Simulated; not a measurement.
**AlHO (singlet): correlated methods under varied settings**

Aim: run AlHO (singlet) at one geometry under a spread of methods and options, and see what each costs and gives.

Method: the settings change from run to run; program: unnamed code, Gaussian basis.

14 further runs of the same task are left out: 6 for a known fault of the program, 2 that didn't finish, 6 set aside as unsound or not needed.

**1. The geometry**

The geometry is a PBE0/def2-TZVP stationary point (not a proven minimum).

3 atoms, charge 0, spin multiplicity 1.

Atoms are counted from 1 here; the program's logs count them from 0.

Bond lengths: Al1–O2 1.594 Å, Al1–H3 1.568 Å. Angles: O2–Al1–H3 180.0°.

Coordinates:

```
Al    0.0000    0.0000    0.0085
O     0.0000    0.0000   -1.5853
H     0.0000    0.0000    1.5768
```

**2. MP2 on UHF/6-31G**

The input, in.yaml:

```yaml
crystal:
  periodic: [false, false, false]
  atoms:
    - {symbol: Al, position_ang: [0.000000, 0.000000, 0.008471]}
    - {symbol: O, position_ang: [0.000000, 0.000000, -1.585277]}
    - {symbol: H, position_ang: [0.000000, 0.000000, 1.576806]}
basis:
  gaussian: {orbitals: 6-31G}
magnetization: {spin_polarized: true, initial_magnetization: 0}
correlation: {method: mp2, electrons: outside_noble_gas}
scf: {lower_state_search: off}
```

On the command line:

```sh
> dft run in.yaml --threads 1 --pin off --events-out ev --progress --plain --max-ram 2393MiB
```

The log of the run:

```text
Functional definition: HF
  name "HF"
  cite "Fock, Z. Phys. 61, 126 (1930) doi:10.1007/BF01340294"
  parent pbe
  exchange = exact_x
  correlation = 0
these checks for a lower state are left out or cut short: stability, starts, cluster_reference, orbital_swaps, neighbouring_geometries, increment
248 factors; integrals over basis functions are off by at most 1.1e-4 eV
mean field evaluation 1: about -8626.0999 eV, gradient 3.7e1 eV
mean field evaluation 2: about -8626.1040 eV, gradient 3.7e1 eV
mean field evaluation 4: about -8632.6498 eV, gradient 2.5e0 eV
mean field evaluation 8: about -8632.7102 eV, gradient 3.7e-4 eV
mean field -8632.71018488 eV, -317.2462478334 hartree, gradient 1.8e-6 eV, S^2 0.000000; 0 other end points of the search recorded, 0 dependent functions left out
6 core orbitals not correlated: weight in the atoms' cores, before any rotation towards them, 1.000 or more for the frozen orbitals, at most 0.000 for the correlated occupied ones
reference -8632.71018488 eV, -317.2462478334 hartree; 5, 5 occupied and 13, 13 virtual orbitals, 248 factors
second order -5.35455052 eV of doubles, -0.00000000 eV of singles
Total energy: -8638.06473540 eV, -317.4430239355 hartree
Checks for a lower state left out: stability, starts, cluster_reference, orbital_swaps, neighbouring_geometries, increment
```

It took 0.18 s on 1 thread of AMD EPYC 7R43, shared host.

From the report: ⟨S²⟩ of the determinant 0.000 (pure singlet: 0.00).

**3. CCSDT(Q) on UHF/6-31G**

Changes to in.yaml since step 2:

```diff
@@ -9,3 +9,4 @@
 magnetization: {spin_polarized: true, initial_magnetization: 0}
-correlation: {method: mp2, electrons: outside_noble_gas}
-scf: {lower_state_search: off}
+hamiltonian: {pseudopotentials: {relativity: scalar}}
+correlation: {method: ccsdt_q, electrons: valence}
+accuracy: high
```

Launched as before.

The log of the run (excerpt; [...] marks lines left out):

```text
Functional definition: HF
  name "HF"
  cite "Fock, Z. Phys. 61, 126 (1930) doi:10.1007/BF01340294"
  parent pbe
[...]
470 factors; integrals over basis functions are off by at most 3.1e-9 eV
[...]
mean field -8644.82477035 eV, -317.6914506375 hartree, gradient 2.7e-8 eV, S^2 0.000000; 11 other end points of the search recorded, 0 dependent functions left out
determinant -8644.82477035 eV, -317.6914506375 hartree, with singles and doubles -8650.02613614 eV, -317.8825973049 hartree
determinant -8642.32338004 eV, -317.5995262394 hartree, with singles and doubles -8645.90933507 eV, -317.7313076561 hartree
determinant -8642.02529035 eV, -317.5885716452 hartree, with singles and doubles -8645.42857479 eV, -317.7136400417 hartree
6 core orbitals not correlated: weight in the atoms' cores, before any rotation towards them, 1.000 or more for the frozen orbitals, at most 0.000 for the correlated occupied ones
reference -8644.82477035 eV, -317.6914506375 hartree; 5, 5 occupied and 13, 13 virtual orbitals, 470 factors
second order -5.36003673 eV of doubles, -0.00000000 eV of singles
cycle   1  -4.59828701 eV  change    7.6e-1 eV  update   2.1e-1
[...]
cycle  28  -5.50593861 eV  change   5.4e-11 eV  update  2.9e-10
perturbative correction -0.04603651 eV, -0.0016918105 hartree
Total energy: -8650.37674546 eV, -317.8954819598 hartree
Relativity: scalar
```

Run time: 6.5 s. Hardware: 1 thread of AMD EPYC 7R43, shared host.

From the report: ⟨S²⟩ of the determinant 0.000 (pure singlet: 0.00); correlation -5.5520 eV; T1 0.038; largest double amplitude 0.09.

**4. MRCISD+Q(6,3)/6-31G**

The input, in.yaml:

```yaml
crystal:
  periodic: [false, false, false]
  atoms:
    - {symbol: Al, position_ang: [0.000000, 0.000000, 0.008471]}
    - {symbol: O, position_ang: [0.000000, 0.000000, -1.585277]}
    - {symbol: H, position_ang: [0.000000, 0.000000, 1.576806]}
basis:
  gaussian: {orbitals: 6-31G}
correlation: {method: fic_mrcisd_q, electrons: outside_noble_gas, active_space: {window: {electrons: 6, orbitals: 3}}}
```

Same command.

The log of the run (excerpt; [...] marks lines left out):

```text
Functional definition: HF
  name "HF"
  cite "Fock, Z. Phys. 61, 126 (1930) doi:10.1007/BF01340294"
  parent pbe
[...]
248 factors; integrals over basis functions are off by at most 1.1e-4 eV
[...]
mean field -8632.71018488 eV, -317.2462478334 hartree, gradient 2.2e-6 eV, S^2 0.000000; 0 other end points of the search recorded, 0 dependent functions left out
reference -8632.71018488 eV, -317.2462478334 hartree; 11, 11 occupied and 13, 13 virtual orbitals, 248 factors
state -8632.71018488 eV, -317.2462478334 hartree
contracted CI cycle   1: correlation 0.00000000 eV, 0.0000000000 hartree, residual 1.96e1 eV
contracted CI cycle   2: correlation -4.46161831 eV, -0.1639614489 hartree, residual 3.64e0 eV
contracted CI cycle   3: correlation -4.77370805 eV, -0.1754305352 hartree, residual 1.82e0 eV
contracted CI cycle   4: correlation -4.83341189 eV, -0.1776246106 hartree, residual 6.39e-1 eV
contracted CI cycle   5: correlation -4.84203431 eV, -0.1779414787 hartree, residual 2.12e-1 eV
contracted CI cycle   6: correlation -4.84297284 eV, -0.1779759693 hartree, residual 6.66e-2 eV
contracted CI cycle   7: correlation -4.84305266 eV, -0.1779789024 hartree, residual 2.21e-2 eV
contracted CI cycle   8: correlation -4.84306256 eV, -0.1779792664 hartree, residual 8.02e-3 eV
contracted CI cycle   9: correlation -4.84306376 eV, -0.1779793106 hartree, residual 2.48e-3 eV
contracted CI cycle  10: correlation -4.84306387 eV, -0.1779793144 hartree, residual 7.06e-4 eV
contracted CI cycle  11: correlation -4.84306388 eV, -0.1779793148 hartree, residual 2.37e-4 eV
state -8632.71018488 eV, -317.2462478334 hartree; corrected -8638.03260278 eV, -317.4418430833 hartree
WARN: 3 active orbitals are nearly empty or full. The corrections depend on them more than the energy does, and are more stable in an active space without them
Total energy: -8638.03260278 eV, -317.4418430833 hartree
```

Run time: 0.6 s. Hardware: 1 thread of AMD EPYC 7R43, shared host.

From the report: 1 determinant; active occupations 2.00, 2.00, 2.00. The report marks this result as in doubt.

**5. CCSDT(Q)/B/STO-3G**

The input, in.yaml:

```yaml
crystal:
  periodic: [false, false, false]
  atoms:
    - {symbol: Al, position_ang: [0.000000, 0.000000, 0.008471]}
    - {symbol: O, position_ang: [0.000000, 0.000000, -1.585277]}
    - {symbol: H, position_ang: [0.000000, 0.000000, 1.576806]}
basis:
  gaussian: {orbitals: STO-3G}
magnetization: {spin_polarized: false}
hamiltonian: {xc: {name: PBE}}
correlation: {method: ccsdt_q_b, electrons: all}
scf: {omitted_lower_state_checks: [cluster_reference]}
output: {forces: true}
```

Launched as before.

The log of the run (excerpt; [...] marks lines left out):

```text
Functional definition: PBE
  name "PBE"
  cite "Perdew, Burke & Ernzerhof, Phys. Rev. Lett. 77, 3865 (1996) doi:10.1103/PhysRevLett.77.3865"
  parent pbe
[...]
242 factors; integrals over basis functions are off by at most 2.4e-8 eV
[...]
mean field -8544.29164016 eV, -313.9969262470 hartree, gradient 2.1e-7 eV, S^2 0.000000; 0 other end points of the search recorded, 0 dependent functions left out
reference -8525.51847687 eV, -313.3070252209 hartree; 11, 11 occupied and 4, 4 virtual orbitals, 242 factors
second order -4.59374144 eV of doubles, -0.87524306 eV of singles
cycle   1  -3.02812815 eV  change     2.2e0 eV  update   3.4e-1
[...]
cycle  15  -4.86676581 eV  change    6.4e-7 eV  update   1.2e-6
perturbative correction -0.00602319 eV, -0.0002213482 hartree
[...]
Total energy: -8530.39126587 eV, -313.4860969139 hartree
Atom 0 at     0.000000     0.000000     0.008471 Å, force     0.000000     0.000000     0.674734 eV/Å
Atom 1 at     0.000000     0.000000    -1.585277 Å, force    -0.000000     0.000000     0.532939 eV/Å
Atom 2 at     0.000000     0.000000     1.576806 Å, force    -0.000000     0.000000    -1.207672 eV/Å
Dipole moment:    -0.000000     0.000000     0.362928 e Å
Checks for a lower state left out: cluster_reference
```

It took 20 s on 1 thread of AMD EPYC 7R43, shared host; peak memory 0.31 GiB.

From the report: correlation -4.8728 eV; T1 0.008; largest double amplitude 0.11. The orbitals are Kohn-Sham ones, so correlation energy and T1 don't compare with those on Hartree-Fock orbitals.

**6. CASSCF(8,6)/def2-SVP**

The input, in.yaml:

```yaml
crystal:
  periodic: [false, false, false]
  atoms:
    - {symbol: Al, position_ang: [0.000000, 0.000000, 0.008471]}
    - {symbol: O, position_ang: [0.000000, 0.000000, -1.585277]}
    - {symbol: H, position_ang: [0.000000, 0.000000, 1.576806]}
basis:
  gaussian: {orbitals: def2-SVP}
correlation: {active_space: {window: {electrons: 8, orbitals: 6}}}
accuracy: high
```

The command is unchanged.

The log of the run:

```text
Functional definition: HF
  name "HF"
  cite "Fock, Z. Phys. 61, 126 (1930) doi:10.1007/BF01340294"
  parent pbe
  exchange = exact_x
  correlation = 0
640 factors; integrals over basis functions are off by at most 3.8e-9 eV
mean field evaluation 1: about -8624.3246 eV, gradient 5.2e1 eV
mean field evaluation 2: about -8624.3290 eV, gradient 5.2e1 eV
mean field evaluation 4: about -8630.6998 eV, gradient 4.3e0 eV
mean field evaluation 8: about -8630.7757 eV, gradient 1.3e-3 eV
mean field -8630.77566088 eV, -317.1751553876 hartree, gradient 1.7e-8 eV, S^2 0.000000; 0 other end points of the search recorded, 0 dependent functions left out
reference -8630.77566088 eV, -317.1751553876 hartree; 11, 11 occupied and 26, 26 virtual orbitals, 640 factors
state -8632.61536393 eV, -317.2427632277 hartree
Total energy: -8632.61536393 eV, -317.2427632277 hartree
```

It took 3.4 s on 1 thread of AMD EPYC 7R43, shared host.

From the report: 225 determinants; active occupations 2.00, 2.00, 1.96, 1.96, 0.04, 0.04.

**7. BCCD on RHF/6-31G**

Changes to in.yaml since step 6:

```diff
@@ -7,4 +7,6 @@
 basis:
-  gaussian: {orbitals: def2-SVP}
-correlation: {active_space: {window: {electrons: 8, orbitals: 6}}}
-accuracy: high
+  gaussian: {orbitals: 6-31G, fitting: {mean_field: def2-universal-jkfit}}
+magnetization: {spin_polarized: false}
+correlation: {method: bccd, electrons: all}
+scf: {omitted_lower_state_checks: [cluster_reference]}
+output: {forces: true}
```

Launched as before.

The log of the run (excerpt; [...] marks lines left out):

```text
Functional definition: HF
  name "HF"
  cite "Fock, Z. Phys. 61, 126 (1930) doi:10.1007/BF01340294"
  parent pbe
[...]
223 factors; integrals over basis functions are off by at most 8.0e-2 eV
[...]
mean field -8632.70928346 eV, -317.2462147066 hartree, gradient 1.4e-6 eV, S^2 0.000000; 0 other end points of the search recorded, 0 dependent functions left out
reference -8632.70928346 eV, -317.2462147066 hartree; 11, 11 occupied and 13, 13 virtual orbitals, 223 factors
second order -5.46907059 eV of doubles, -0.00000000 eV of singles
cycle   1  -4.44550663 eV  change     1.0e0 eV  update   2.0e-1
[...]
cycle  13  -5.21237621 eV  change   -6.5e-6 eV  update   1.3e-6
[...]
Total energy: -8637.92165967 eV, -317.4377659992 hartree
Atom 0 at     0.000000     0.000000     0.008471 Å, force     0.000000     0.000000     2.682623 eV/Å
Atom 1 at     0.000000     0.000000    -1.585277 Å, force    -0.000000    -0.000000    -3.052522 eV/Å
Atom 2 at     0.000000     0.000000     1.576806 Å, force    -0.000000     0.000000     0.369899 eV/Å
Dipole moment:     0.000000     0.000000     0.931284 e Å
Checks for a lower state left out: cluster_reference
```

Wall time 0.51 s (1 thread of AMD EPYC 7R43, shared host).

From the report: correlation -5.2124 eV; largest double amplitude 0.07.

**8. MP2 on RHF/6-31G**

The input, in.yaml:

```yaml
crystal:
  periodic: [false, false, false]
  atoms:
    - {symbol: Al, position_ang: [0.000000, 0.000000, 0.008471]}
    - {symbol: O, position_ang: [0.000000, 0.000000, -1.585277]}
    - {symbol: H, position_ang: [0.000000, 0.000000, 1.576806]}
basis:
  gaussian: {orbitals: 6-31G}
magnetization: {spin_polarized: false}
correlation: {method: mp2, electrons: outside_noble_gas}
scf: {lower_state_search: off}
```

Same command.

The log of the run (excerpt; [...] marks lines left out):

```text
Functional definition: HF
  name "HF"
  cite "Fock, Z. Phys. 61, 126 (1930) doi:10.1007/BF01340294"
  parent pbe
[...]
248 factors; integrals over basis functions are off by at most 1.1e-4 eV
[...]
mean field -8632.71018488 eV, -317.2462478334 hartree, gradient 2.2e-6 eV, S^2 0.000000; 0 other end points of the search recorded, 0 dependent functions left out
6 core orbitals not correlated: weight in the atoms' cores, before any rotation towards them, 1.000 or more for the frozen orbitals, at most 0.000 for the correlated occupied ones
reference -8632.71018488 eV, -317.2462478334 hartree; 5, 5 occupied and 13, 13 virtual orbitals, 248 factors
second order -5.35455053 eV of doubles, -0.00000000 eV of singles
Total energy: -8638.06473541 eV, -317.4430239358 hartree
Checks for a lower state left out: stability, starts, cluster_reference, orbital_swaps, neighbouring_geometries, increment
```

Wall time 0.12 s (1 thread of AMD EPYC 7R43, shared host).

**9. CCSDT(Q) on UHF/6-31G**

The input, in.yaml:

```yaml
crystal:
  periodic: [false, false, false]
  atoms:
    - {symbol: Al, position_ang: [0.000000, 0.000000, 0.008471]}
    - {symbol: O, position_ang: [0.000000, 0.000000, -1.585277]}
    - {symbol: H, position_ang: [0.000000, 0.000000, 1.576806]}
basis:
  gaussian: {orbitals: 6-31G, fitting: {mean_field: def2-universal-jkfit}}
magnetization: {spin_polarized: true, initial_magnetization: 0}
correlation: {method: ccsdt_q, electrons: all}
```

The command is unchanged.

The log of the run (excerpt; [...] marks lines left out):

```text
Functional definition: HF
  name "HF"
  cite "Fock, Z. Phys. 61, 126 (1930) doi:10.1007/BF01340294"
  parent pbe
[...]
223 factors; integrals over basis functions are off by at most 8.0e-2 eV
[...]
mean field -8632.70928360 eV, -317.2462147117 hartree, gradient 1.8e-6 eV, S^2 0.000000; 10 other end points of the search recorded, 0 dependent functions left out
determinant -8632.70928360 eV, -317.2462147117 hartree, with singles and doubles -8638.01245568 eV, -317.4411026910 hartree
determinant -8630.19585847 eV, -317.1538480421 hartree, with singles and doubles -8633.89216040 eV, -317.2896846325 hartree
determinant -8629.90736358 eV, -317.1432460504 hartree, with singles and doubles -8633.41578402 eV, -317.2721781234 hartree
reference -8632.70928360 eV, -317.2462147117 hartree; 11, 11 occupied and 13, 13 virtual orbitals, 223 factors
second order -5.46907057 eV of doubles, -0.00000000 eV of singles
cycle   1  -4.70109754 eV  change    7.7e-1 eV  update   2.1e-1
[...]
cycle  17  -5.60995286 eV  change   -7.5e-7 eV  update   9.6e-7
perturbative correction -0.04649205 eV, -0.0017085513 hartree
Total energy: -8638.36572851 eV, -317.4540852282 hartree
```

It took 19 s on 1 thread of AMD EPYC 7R43, shared host; peak memory 0.44 GiB.

From the report: ⟨S²⟩ of the determinant 0.000 (pure singlet: 0.00); correlation -5.6564 eV; T1 0.026; largest double amplitude 0.09.

**10. BCCD on UHF/def2-SVP**

Changes to in.yaml since step 9:

```diff
@@ -7,4 +7,6 @@
 basis:
-  gaussian: {orbitals: 6-31G, fitting: {mean_field: def2-universal-jkfit}}
+  gaussian: {orbitals: def2-SVP}
 magnetization: {spin_polarized: true, initial_magnetization: 0}
-correlation: {method: ccsdt_q, electrons: all}
+hamiltonian: {pseudopotentials: {relativity: scalar}}
+correlation: {method: bccd, electrons: outside_noble_gas}
+output: {forces: true}
```

Launched as before.

The log of the run (excerpt; [...] marks lines left out):

```text
Functional definition: HF
  name "HF"
  cite "Fock, Z. Phys. 61, 126 (1930) doi:10.1007/BF01340294"
  parent pbe
[...]
337 factors; integrals over basis functions are off by at most 1.2e-3 eV
[...]
mean field -8642.89195235 eV, -317.6204208863 hartree, gradient 2.7e-6 eV, S^2 0.000000; 10 other end points of the search recorded, 0 dependent functions left out
determinant -8642.89195235 eV, -317.6204208863 hartree, with singles and doubles -8650.19618972 eV, -317.8888466586 hartree
determinant -8640.46407435 eV, -317.5311980153 hartree, with singles and doubles -8646.27834845 eV, -317.7448686475 hartree
determinant -8639.98328603 eV, -317.5135293705 hartree, with singles and doubles -8645.63080821 eV, -317.7210719827 hartree
6 core orbitals not correlated: weight in the atoms' cores, before any rotation towards them, 1.000 or more for the frozen orbitals, at most 0.000 for the correlated occupied ones
reference -8642.89195235 eV, -317.6204208863 hartree; 5, 5 occupied and 26, 26 virtual orbitals, 337 factors
second order -7.24985403 eV of doubles, -0.00000000 eV of singles
cycle   1  -7.18787736 eV  change    1.2e-1 eV  update   4.3e-2
[...]
cycle  13  -7.23121725 eV  change   -1.2e-7 eV  update   2.2e-7
[...]
Total energy: -8650.12316960 eV, -317.8861632187 hartree
Relativity: scalar
Atom 0 at     0.000000     0.000000     0.008471 Å, force    -0.000000    -0.000000     0.505279 eV/Å
Atom 1 at     0.000000     0.000000    -1.585277 Å, force    -0.000000    -0.000000    -0.334033 eV/Å
Atom 2 at     0.000000     0.000000     1.576806 Å, force     0.000000    -0.000000    -0.171246 eV/Å
Dipole moment:     0.000000     0.000000     0.884462 e Å
```

Wall time 4.4 s (1 thread of AMD EPYC 7R43, shared host).

From the report: ⟨S²⟩ of the determinant 0.000 (pure singlet: 0.00); correlation -7.2312 eV; largest double amplitude 0.06.

**11. All runs side by side**

Where basis and cores are those of an earlier FCI/6-31G run (-8638.2356 eV), and the state is the same kind, the miss against it is given. † marks a result that the program doubts.

```tsv
level	correlated	functions	energy (eV)	from FCI (meV)	time
MP2 on UHF/6-31G	outside noble gas	24	-8638.0647	170.9	0.18 s
CCSDT(Q) on UHF/6-31G (relativity set)	valence	24	-8650.3767		6.5 s
MRCISD+Q(6,3)/6-31G †	outside noble gas	24	-8638.0326	203.0	0.6 s
CCSDT(Q)/B/STO-3G (on PBE orbitals)	all	15	-8530.3913		20 s
CASSCF(8,6)/def2-SVP		37	-8632.6154		3.4 s
BCCD on RHF/6-31G	all	24	-8637.9217		0.51 s
MP2 on RHF/6-31G	outside noble gas	24	-8638.0647	170.9	0.12 s
CCSDT(Q) on UHF/6-31G	all	24	-8638.3657		19 s
BCCD on UHF/def2-SVP (relativity set)	outside noble gas	37	-8650.1232		4.4 s
```

**12. Summary of results**

| quantity | value |
| --- | --- |
| runs | 9 |
| quickest | MP2 on RHF/6-31G, 0.12 s |
| slowest | CCSDT(Q)/B/STO-3G (on PBE orbitals), 20 s |

What this shows: Total energies in different bases, with other cores or another treatment of relativity can't be set against each other. CCSDT(Q)/B/STO-3G (on PBE orbitals) took 167 times as long as MP2 on RHF/6-31G; the jobs differ in more than the method. Among the correlated runs with a miss given, it spans +171 to +203 meV.
